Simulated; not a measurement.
According to PBE (plane waves, PAW), HfS₂ in the CdI2 type structure (P-3m1) relaxes to a = 3.652 Å, c = 6.863 Å. Hf has 6 nearest neighbours from 2.56 Å (octahedral); S has 3 nearest neighbours from 2.56 Å (trigonal pyramidal). Against the elements it lies at -1.58 eV/atom, with no fitted shifts.

The Kohn–Sham gap is 1.25 eV (indirect). The valence maximum lies at Γ and the conduction minimum at L (3 equivalent valleys).

Measured, for comparison: gap (eV) 1.80 [fundamental, indirect; temperature not stated; as given in Miłosz Rybak, Tomasz Woźniak, Magdalena Birowska et al., Nanomaterials (2022), arXiv:2210.12074] against 1.25 (no spin–orbit coupling); a (Å) 3.635 [temperature not stated; as given in Torbjörn Björkman, The Journal of Chemical Physics (2014), arXiv:1406.2436] against 3.652; c (Å) 5.830 [temperature not stated; as given in Torbjörn Björkman, The Journal of Chemical Physics (2014), arXiv:1406.2436] against 6.863 (so far off that another phase or state, or a fault of the measured value, is possible). The calculation is for a static lattice.

Symmetry was held in the PBE relaxation. The run is not spin-polarised. The volume lies over 15 % above that of the usual cell of this phase: another minimum, or an error of the functional. A crystal of weakly bound layers computed without a dispersion correction: the cell and the soft elastic constants depend strongly on that. The references are the lowest solids computed at this level, not always the standard phases. Spin–orbit coupling is left out wherever it is not named.

Potentials: the earlier of the program's two PAW sets.
